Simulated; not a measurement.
SiNi2: computed property card

SiNi2:
```xyz
12
Lattice="4.9495 0.0000 0.0000 0.0000 3.6947 0.0000 0.0000 0.0000 7.0051" Properties=species:S:1:pos:R:3 pbc="T T T"
Si     1.4318     0.9237     4.3043
Si     3.5177     2.7710     2.7008
Si     1.0430     2.7710     0.8017
Si     3.9065     0.9237     6.2034
Ni     2.2665     0.9237     2.0649
Ni     2.6830     2.7710     4.9402
Ni     0.2082     2.7710     5.5675
Ni     4.7412     0.9237     1.4376
Ni     1.6333     0.9237     6.5846
Ni     3.3161     2.7710     0.4205
Ni     0.8414     2.7710     3.0820
Ni     4.1081     0.9237     3.9231
```

Space group Pnma (No. 62); conventional cell a = 4.9495 Å, b = 3.6947 Å, c = 7.0051 Å, α = 90.00°, β = 90.00°, γ = 90.00°.

Method: DFT-r²SCAN with PAW potentials. The cell and atoms are relaxed at this level. Other levels are named where they apply.

Cell and energy:

```yaml
volume_per_atom: 10.67 Å³
density: 7.54 g/cm³
Formation energy from the elements (no fitted shifts): -0.53 eV/atom
```

Electronic structure:

```yaml
electronic_character: metallic (no gap)
Density of states at the Fermi level: 0.49 states/eV per atom (mean over ±0.08 eV)
```

Mechanics:

```yaml
Bulk modulus (Birch–Murnaghan fit): 207 GPa
Pressure derivative B′: 5.5
```

Phonons:

```yaml
highest_zone_centre_frequency: 398 cm⁻¹
zone_centre_stability: no imaginary mode at Γ
```

Charges:

```yaml
bader_charges: Si +0.53, Ni -0.36 to -0.18 e
```

Measured values beside these (the calculation is for a static lattice, so differences also hold thermal and zero-point effects unless the basis says static lattice):

| quantity | measured | r²SCAN | basis and source |
|---|---|---|---|
| ΔH_f (eV/atom) | -0.52 | -0.53 | room temperature; 298 K; as given in Amanda Wang, Ryan Kingsbury, Matthew McDermott et al., Scientific Reports (2021), doi:10.1038/s41598-021-94550-5 |

Symmetry was held in the r²SCAN relaxation. No spin polarisation was allowed. As this level gives no gap, phonon frequencies hold no LO–TO term and depend on the k-mesh and smearing (Fermi–Dirac, 0.1 eV here). The references are the lowest solids computed at this level, not always the standard phases.

Potentials: the earlier of the program's two PAW sets. The files were generated under PBE; for other functionals the program regenerates the frozen cores, and for LDA and PBEsol the local potential too.
